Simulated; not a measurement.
LaSe (rock salt, space group No. 225), DFT-PBE with PAW potentials, all energies at zero smearing, with the estimated change up to a 700 eV cutoff added, with one set of potentials and settings (totals compare only within such a set). Cell of 2 atoms (1 Se, 1 La): -11723.161 eV.

| element | reference phase | E (eV/atom) |
|---|---|---|
| Se | P3_121, 3 atoms in the cell | -5469.0798 |
| La | P6_3/mmc, 4 atoms in the cell | -6250.0953 |

Formation energy per atom, worked out: (-11723.161 − 1×(-5469.0798) − 1×(-6250.0953))/2 = -1.993 eV/atom (-192 kJ per mol of atoms), at 0 K, without zero-point energy or fitted corrections.

Measured, for comparison: ΔH_f (eV/atom) -2.10 [room temperature; 298 K; as given in Amanda Wang, Ryan Kingsbury, Matthew McDermott et al., Scientific Reports (2021), doi:10.1038/s41598-021-94550-5] against -1.99. The calculation is for a static lattice.

Space group Fm-3m (rock salt). The workflow started from an entry of the Crystallography Open Database (COD). Whether it is the stable phase at ambient conditions was not checked. The PBE relaxation kept the symmetry of its start; its stability against distortions is not shown here. The references are the lowest solids computed at this level, not always the standard phases. Scalar-relativistic: spin–orbit coupling is off unless named, which matters more the heavier the elements.

Potentials: the later of the program's two PAW sets.
